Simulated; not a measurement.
# NH (triplet): B3LYP, r2SCAN0, CAM-B3LYP over a scan of the distance N1–H2, aug-cc-pVDZ, part 2 of 3

Gaussian basis; aug-cc-pVDZ, all electrons in the functionals. Earlier steps stand in the parts before.

## (13) r2SCAN0, 0.830 Å

in.yaml reads:

```yaml
crystal:
  periodic: [false, false, false]
  atoms:
    - {symbol: N, position_ang: [0.000000, 0.000000, 0.000000]}
    - {symbol: H, position_ang: [0.000000, 0.000000, 0.830000]}
basis:
  gaussian: {orbitals: aug-cc-pVDZ}
magnetization: {spin_polarized: true, initial_magnetization: 2}
hamiltonian: {xc: {name: r2SCAN0}}
```

Run with:

```
> dft run in.yaml --threads 1 --pin off --events-out ev --progress --plain --max-ram 2393MiB
```

The program printed, cut to the lines that bear on the results:

```text
Functional definition: r2SCAN0
  name "r2SCAN0"
  cite "Bursch, Neugebauer, Ehlert & Grimme, J. Chem. Phys. 156, 134105 (2022) doi:10.1063/5.0086040"
  cite "Furness, Kaplan, Ning, Perdew & Sun, J. Phys. Chem. Lett. 11, 8208 (2020) doi:10.1021/acs.jpclett.0c02405"
  cite "Furness, Kaplan, Ning, Perdew & Sun, J. Phys. Chem. Lett. 11, 9248 (2020) doi:10.1021/acs.jpclett.0c03077"
  parent r2scan
[...]
296 factors; their error is unknown
[...]
mean field -1500.67896234 eV, -55.1489346692 hartree, gradient 1.0e-5 eV, S^2 2.007780; 0 other end points of the search recorded, 0 dependent functions left out
reference -1500.67898126 eV, -55.1489353644 hartree; 5, 3 occupied and 27, 29 virtual orbitals, 296 factors
Total energy: -1500.67898126 eV, -55.1489353644 hartree
```

Run time: 1.2 s. Hardware: 1 thread of Arm Neoverse N1, shared host.

From the report: ⟨S²⟩ of the determinant 2.008 (pure triplet: 2.00).

## (14) r2SCAN0, 0.947 Å

in.yaml: that of step 13 with these lines changed.

```diff
@@ -4,3 +4,3 @@
     - {symbol: N, position_ang: [0.000000, 0.000000, 0.000000]}
-    - {symbol: H, position_ang: [0.000000, 0.000000, 0.830000]}
+    - {symbol: H, position_ang: [0.000000, 0.000000, 0.947000]}
 basis:
```

Launched as before.

The program printed, cut to the lines that bear on the results:

```text
Functional definition: r2SCAN0
  name "r2SCAN0"
  cite "Bursch, Neugebauer, Ehlert & Grimme, J. Chem. Phys. 156, 134105 (2022) doi:10.1063/5.0086040"
  cite "Furness, Kaplan, Ning, Perdew & Sun, J. Phys. Chem. Lett. 11, 8208 (2020) doi:10.1021/acs.jpclett.0c02405"
  cite "Furness, Kaplan, Ning, Perdew & Sun, J. Phys. Chem. Lett. 11, 9248 (2020) doi:10.1021/acs.jpclett.0c03077"
  parent r2scan
[...]
296 factors; their error is unknown
[...]
mean field -1501.85954664 eV, -55.1923203420 hartree, gradient 3.6e-5 eV, S^2 2.008450; 0 other end points of the search recorded, 0 dependent functions left out
reference -1501.85956449 eV, -55.1923209980 hartree; 5, 3 occupied and 27, 29 virtual orbitals, 296 factors
Total energy: -1501.85956449 eV, -55.1923209980 hartree
```

Wall time 1.2 s (1 thread of Arm Neoverse N1, shared host).

From the report: ⟨S²⟩ of the determinant 2.008 (pure triplet: 2.00).

## (15) r2SCAN0, 1.040 Å

in.yaml: that of step 14 with these lines changed.

```diff
@@ -4,3 +4,3 @@
     - {symbol: N, position_ang: [0.000000, 0.000000, 0.000000]}
-    - {symbol: H, position_ang: [0.000000, 0.000000, 0.947000]}
+    - {symbol: H, position_ang: [0.000000, 0.000000, 1.039652]}
 basis:
```

Same command.

The program printed, cut to the lines that bear on the results:

```text
Functional definition: r2SCAN0
  name "r2SCAN0"
  cite "Bursch, Neugebauer, Ehlert & Grimme, J. Chem. Phys. 156, 134105 (2022) doi:10.1063/5.0086040"
  cite "Furness, Kaplan, Ning, Perdew & Sun, J. Phys. Chem. Lett. 11, 8208 (2020) doi:10.1021/acs.jpclett.0c02405"
  cite "Furness, Kaplan, Ning, Perdew & Sun, J. Phys. Chem. Lett. 11, 9248 (2020) doi:10.1021/acs.jpclett.0c03077"
  parent r2scan
[...]
296 factors; their error is unknown
[...]
mean field -1502.06270723 eV, -55.1997863561 hartree, gradient 7.8e-5 eV, S^2 2.009331; 0 other end points of the search recorded, 0 dependent functions left out
reference -1502.06272441 eV, -55.1997869872 hartree; 5, 3 occupied and 27, 29 virtual orbitals, 296 factors
Total energy: -1502.06272441 eV, -55.1997869872 hartree
```

Run time: 1.2 s. Hardware: 1 thread of Arm Neoverse N1, shared host.

From the report: ⟨S²⟩ of the determinant 2.009 (pure triplet: 2.00).

## (16) r2SCAN0, 1.153 Å

in.yaml: that of step 15 with these lines changed.

```diff
@@ -4,3 +4,3 @@
     - {symbol: N, position_ang: [0.000000, 0.000000, 0.000000]}
-    - {symbol: H, position_ang: [0.000000, 0.000000, 1.039652]}
+    - {symbol: H, position_ang: [0.000000, 0.000000, 1.153000]}
 basis:
```

The command is unchanged.

The program printed, cut to the lines that bear on the results:

```text
Functional definition: r2SCAN0
  name "r2SCAN0"
  cite "Bursch, Neugebauer, Ehlert & Grimme, J. Chem. Phys. 156, 134105 (2022) doi:10.1063/5.0086040"
  cite "Furness, Kaplan, Ning, Perdew & Sun, J. Phys. Chem. Lett. 11, 8208 (2020) doi:10.1021/acs.jpclett.0c02405"
  cite "Furness, Kaplan, Ning, Perdew & Sun, J. Phys. Chem. Lett. 11, 9248 (2020) doi:10.1021/acs.jpclett.0c03077"
  parent r2scan
[...]
296 factors; their error is unknown
[...]
mean field -1501.86643911 eV, -55.1925736356 hartree, gradient 2.2e-5 eV, S^2 2.011520; 0 other end points of the search recorded, 0 dependent functions left out
reference -1501.86645554 eV, -55.1925742394 hartree; 5, 3 occupied and 27, 29 virtual orbitals, 296 factors
Total energy: -1501.86645554 eV, -55.1925742394 hartree
```

It took 1.3 s on 1 thread of Arm Neoverse N1, shared host.

From the report: ⟨S²⟩ of the determinant 2.012 (pure triplet: 2.00).

From 1.040 Å: +4.5 kcal/mol.

## (17) r2SCAN0, 1.294 Å

in.yaml: that of step 16 with these lines changed.

```diff
@@ -4,3 +4,3 @@
     - {symbol: N, position_ang: [0.000000, 0.000000, 0.000000]}
-    - {symbol: H, position_ang: [0.000000, 0.000000, 1.153000]}
+    - {symbol: H, position_ang: [0.000000, 0.000000, 1.294000]}
 basis:
```

Same command.

The program printed, cut to the lines that bear on the results:

```text
Functional definition: r2SCAN0
  name "r2SCAN0"
  cite "Bursch, Neugebauer, Ehlert & Grimme, J. Chem. Phys. 156, 134105 (2022) doi:10.1063/5.0086040"
  cite "Furness, Kaplan, Ning, Perdew & Sun, J. Phys. Chem. Lett. 11, 8208 (2020) doi:10.1021/acs.jpclett.0c02405"
  cite "Furness, Kaplan, Ning, Perdew & Sun, J. Phys. Chem. Lett. 11, 9248 (2020) doi:10.1021/acs.jpclett.0c03077"
  parent r2scan
[...]
296 factors; their error is unknown
[...]
mean field -1501.30677886 eV, -55.1720065008 hartree, gradient 5.8e-6 eV, S^2 2.019875; 0 other end points of the search recorded, 0 dependent functions left out
reference -1501.30679456 eV, -55.1720070779 hartree; 5, 3 occupied and 27, 29 virtual orbitals, 296 factors
Total energy: -1501.30679456 eV, -55.1720070779 hartree
```

Run time: 1.4 s. Hardware: 1 thread of Arm Neoverse N1, shared host.

From the report: ⟨S²⟩ of the determinant 2.020 (pure triplet: 2.00).

From 1.040 Å: +17.4 kcal/mol.

## (18) r2SCAN0, 1.407 Å

in.yaml: that of step 17 with these lines changed.

```diff
@@ -4,3 +4,3 @@
     - {symbol: N, position_ang: [0.000000, 0.000000, 0.000000]}
-    - {symbol: H, position_ang: [0.000000, 0.000000, 1.294000]}
+    - {symbol: H, position_ang: [0.000000, 0.000000, 1.407000]}
 basis:
```

Same command.

The program printed, cut to the lines that bear on the results:

```text
Functional definition: r2SCAN0
  name "r2SCAN0"
  cite "Bursch, Neugebauer, Ehlert & Grimme, J. Chem. Phys. 156, 134105 (2022) doi:10.1063/5.0086040"
  cite "Furness, Kaplan, Ning, Perdew & Sun, J. Phys. Chem. Lett. 11, 8208 (2020) doi:10.1021/acs.jpclett.0c02405"
  cite "Furness, Kaplan, Ning, Perdew & Sun, J. Phys. Chem. Lett. 11, 9248 (2020) doi:10.1021/acs.jpclett.0c03077"
  parent r2scan
[...]
296 factors; their error is unknown
[...]
mean field -1500.77202034 eV, -55.1523544878 hartree, gradient 9.0e-5 eV, S^2 2.043739; 0 other end points of the search recorded, 0 dependent functions left out
reference -1500.77203597 eV, -55.1523550622 hartree; 5, 3 occupied and 27, 29 virtual orbitals, 296 factors
Total energy: -1500.77203597 eV, -55.1523550622 hartree
```

It took 1.4 s on 1 thread of Arm Neoverse N1, shared host.

From the report: ⟨S²⟩ of the determinant 2.044 (pure triplet: 2.00).

From 1.040 Å: +29.8 kcal/mol.

## (19) r2SCAN0, 1.626 Å

in.yaml: that of step 18 with these lines changed.

```diff
@@ -4,3 +4,3 @@
     - {symbol: N, position_ang: [0.000000, 0.000000, 0.000000]}
-    - {symbol: H, position_ang: [0.000000, 0.000000, 1.407000]}
+    - {symbol: H, position_ang: [0.000000, 0.000000, 1.626000]}
 basis:
```

The command is unchanged.

The program printed, cut to the lines that bear on the results:

```text
Functional definition: r2SCAN0
  name "r2SCAN0"
  cite "Bursch, Neugebauer, Ehlert & Grimme, J. Chem. Phys. 156, 134105 (2022) doi:10.1063/5.0086040"
  cite "Furness, Kaplan, Ning, Perdew & Sun, J. Phys. Chem. Lett. 11, 8208 (2020) doi:10.1021/acs.jpclett.0c02405"
  cite "Furness, Kaplan, Ning, Perdew & Sun, J. Phys. Chem. Lett. 11, 9248 (2020) doi:10.1021/acs.jpclett.0c03077"
  parent r2scan
[...]
296 factors; their error is unknown
[...]
mean field -1499.83949273 eV, -55.1180847302 hartree, gradient 9.0e-5 eV, S^2 2.270582; 0 other end points of the search recorded, 0 dependent functions left out
reference -1499.83950959 eV, -55.1180853496 hartree; 5, 3 occupied and 27, 29 virtual orbitals, 296 factors
Total energy: -1499.83950959 eV, -55.1180853496 hartree
```

Run time: 1.4 s. Hardware: 1 thread of Arm Neoverse N1, shared host.

From the report: ⟨S²⟩ of the determinant 2.271 (pure triplet: 2.00).

From 1.040 Å: +51.3 kcal/mol.

## (20) r2SCAN0, 1.952 Å

in.yaml: that of step 19 with these lines changed.

```diff
@@ -4,3 +4,3 @@
     - {symbol: N, position_ang: [0.000000, 0.000000, 0.000000]}
-    - {symbol: H, position_ang: [0.000000, 0.000000, 1.626000]}
+    - {symbol: H, position_ang: [0.000000, 0.000000, 1.952000]}
 basis:
```

Same command.

The program printed, cut to the lines that bear on the results:

```text
Functional definition: r2SCAN0
  name "r2SCAN0"
  cite "Bursch, Neugebauer, Ehlert & Grimme, J. Chem. Phys. 156, 134105 (2022) doi:10.1063/5.0086040"
  cite "Furness, Kaplan, Ning, Perdew & Sun, J. Phys. Chem. Lett. 11, 8208 (2020) doi:10.1021/acs.jpclett.0c02405"
  cite "Furness, Kaplan, Ning, Perdew & Sun, J. Phys. Chem. Lett. 11, 9248 (2020) doi:10.1021/acs.jpclett.0c03077"
  parent r2scan
[...]
296 factors; their error is unknown
[...]
mean field -1499.08963462 eV, -55.0905279529 hartree, gradient 1.5e-5 eV, S^2 2.659219; 1 other end points of the search recorded, 0 dependent functions left out
reference -1499.08965395 eV, -55.0905286631 hartree; 5, 3 occupied and 27, 29 virtual orbitals, 296 factors
Total energy: -1499.08965395 eV, -55.0905286631 hartree
```

Wall time 1.7 s (1 thread of Arm Neoverse N1, shared host).

From the report: ⟨S²⟩ of the determinant 2.659 (pure triplet: 2.00). The determinant is far from a pure spin state, so its energy mixes those of several spin states (harmless only where they are near-degenerate, as at dissociation).

From 1.040 Å: +68.6 kcal/mol.

## (21) r2SCAN0, 2.330 Å

in.yaml: that of step 20 with these lines changed.

```diff
@@ -4,3 +4,3 @@
     - {symbol: N, position_ang: [0.000000, 0.000000, 0.000000]}
-    - {symbol: H, position_ang: [0.000000, 0.000000, 1.952000]}
+    - {symbol: H, position_ang: [0.000000, 0.000000, 2.330000]}
 basis:
```

Launched as before.

The program printed, cut to the lines that bear on the results:

```text
Functional definition: r2SCAN0
  name "r2SCAN0"
  cite "Bursch, Neugebauer, Ehlert & Grimme, J. Chem. Phys. 156, 134105 (2022) doi:10.1063/5.0086040"
  cite "Furness, Kaplan, Ning, Perdew & Sun, J. Phys. Chem. Lett. 11, 8208 (2020) doi:10.1021/acs.jpclett.0c02405"
  cite "Furness, Kaplan, Ning, Perdew & Sun, J. Phys. Chem. Lett. 11, 9248 (2020) doi:10.1021/acs.jpclett.0c03077"
  parent r2scan
[...]
296 factors; their error is unknown
[...]
mean field -1498.75371248 eV, -55.0781830418 hartree, gradient 4.0e-5 eV, S^2 2.883065; 1 other end points of the search recorded, 0 dependent functions left out
reference -1498.75373343 eV, -55.0781838117 hartree; 5, 3 occupied and 27, 29 virtual orbitals, 296 factors
Total energy: -1498.75373343 eV, -55.0781838117 hartree
```

Run time: 1.7 s. Hardware: 1 thread of Arm Neoverse N1, shared host.

From the report: ⟨S²⟩ of the determinant 2.883 (pure triplet: 2.00). The determinant is far from a pure spin state, so its energy mixes those of several spin states (harmless only where they are near-degenerate, as at dissociation).

From 1.040 Å: +76.3 kcal/mol.

## (22) r2SCAN0, 2.797 Å

in.yaml: that of step 21 with these lines changed.

```diff
@@ -4,3 +4,3 @@
     - {symbol: N, position_ang: [0.000000, 0.000000, 0.000000]}
-    - {symbol: H, position_ang: [0.000000, 0.000000, 2.330000]}
+    - {symbol: H, position_ang: [0.000000, 0.000000, 2.797000]}
 basis:
```

The command is unchanged.

The program printed, cut to the lines that bear on the results:

```text
Functional definition: r2SCAN0
  name "r2SCAN0"
  cite "Bursch, Neugebauer, Ehlert & Grimme, J. Chem. Phys. 156, 134105 (2022) doi:10.1063/5.0086040"
  cite "Furness, Kaplan, Ning, Perdew & Sun, J. Phys. Chem. Lett. 11, 8208 (2020) doi:10.1021/acs.jpclett.0c02405"
  cite "Furness, Kaplan, Ning, Perdew & Sun, J. Phys. Chem. Lett. 11, 9248 (2020) doi:10.1021/acs.jpclett.0c03077"
  parent r2scan
[...]
296 factors; their error is unknown
[...]
mean field -1498.62289951 eV, -55.0733757540 hartree, gradient 3.4e-5 eV, S^2 2.974227; 0 other end points of the search recorded, 0 dependent functions left out
reference -1498.62292148 eV, -55.0733765614 hartree; 5, 3 occupied and 27, 29 virtual orbitals, 296 factors
Total energy: -1498.62292148 eV, -55.0733765614 hartree
```

It took 1.2 s on 1 thread of Arm Neoverse N1, shared host.

From the report: ⟨S²⟩ of the determinant 2.974 (pure triplet: 2.00). The determinant is far from a pure spin state, so its energy mixes those of several spin states (harmless only where they are near-degenerate, as at dissociation).

From 1.040 Å: +79.3 kcal/mol.

## (23) r2SCAN0, 3.523 Å

in.yaml: that of step 22 with these lines changed.

```diff
@@ -4,3 +4,3 @@
     - {symbol: N, position_ang: [0.000000, 0.000000, 0.000000]}
-    - {symbol: H, position_ang: [0.000000, 0.000000, 2.797000]}
+    - {symbol: H, position_ang: [0.000000, 0.000000, 3.523000]}
 basis:
```

Same command.

The program printed, cut to the lines that bear on the results:

```text
Functional definition: r2SCAN0
  name "r2SCAN0"
  cite "Bursch, Neugebauer, Ehlert & Grimme, J. Chem. Phys. 156, 134105 (2022) doi:10.1063/5.0086040"
  cite "Furness, Kaplan, Ning, Perdew & Sun, J. Phys. Chem. Lett. 11, 8208 (2020) doi:10.1021/acs.jpclett.0c02405"
  cite "Furness, Kaplan, Ning, Perdew & Sun, J. Phys. Chem. Lett. 11, 9248 (2020) doi:10.1021/acs.jpclett.0c03077"
  parent r2scan
[...]
296 factors; their error is unknown
[...]
mean field -1498.57493094 eV, -55.0716129415 hartree, gradient 2.6e-5 eV, S^2 3.001285; 0 other end points of the search recorded, 0 dependent functions left out
reference -1498.57495453 eV, -55.0716138084 hartree; 5, 3 occupied and 27, 29 virtual orbitals, 296 factors
Total energy: -1498.57495453 eV, -55.0716138084 hartree
```

Run time: 1.2 s. Hardware: 1 thread of Arm Neoverse N1, shared host.

From the report: ⟨S²⟩ of the determinant 3.001 (pure triplet: 2.00). The determinant is far from a pure spin state, so its energy mixes those of several spin states (harmless only where they are near-degenerate, as at dissociation).

From 1.040 Å: +80.4 kcal/mol.

## (24) CAM-B3LYP, 0.830 Å

in.yaml reads:

```yaml
crystal:
  periodic: [false, false, false]
  atoms:
    - {symbol: N, position_ang: [0.000000, 0.000000, 0.000000]}
    - {symbol: H, position_ang: [0.000000, 0.000000, 0.830000]}
basis:
  gaussian: {orbitals: aug-cc-pVDZ}
magnetization: {spin_polarized: true, initial_magnetization: 2}
hamiltonian: {xc: {name: CAM-B3LYP}}
```

The command is unchanged.

The program printed, cut to the lines that bear on the results:

```text
Functional definition: CAM-B3LYP
  name "CAM-B3LYP"
  cite "Yanai, Tew & Handy, Chem. Phys. Lett. 393, 51 (2004) doi:10.1016/j.cplett.2004.06.011"
  cite "Iikura, Tsuneda, Yanai & Hirao, J. Chem. Phys. 115, 3540 (2001) doi:10.1063/1.1383587"
  cite "Becke, Phys. Rev. A 38, 3098 (1988) doi:10.1103/PhysRevA.38.3098"
  cite "Lee, Yang & Parr, Phys. Rev. B 37, 785 (1988) doi:10.1103/PhysRevB.37.785"
[...]
  # Exact exchange under (alpha + beta erf(omega r))/r, Becke's under what is left of 1/r.
[...]
296 factors; their error is unknown
135 factors; integrals over basis functions are off by at most 9.8e-6 eV
[...]
mean field -1500.81500230 eV, -55.1539340455 hartree, gradient 3.7e-5 eV, S^2 2.004498; 0 other end points of the search recorded, 0 dependent functions left out
reference -1500.81510320 eV, -55.1539377535 hartree; 5, 3 occupied and 27, 29 virtual orbitals, 296 factors
Total energy: -1500.81510320 eV, -55.1539377535 hartree
```

Wall time 0.6 s (1 thread of Arm Neoverse N1, shared host).

From the report: ⟨S²⟩ of the determinant 2.004 (pure triplet: 2.00).

(Part 2 of 3 ends here.)
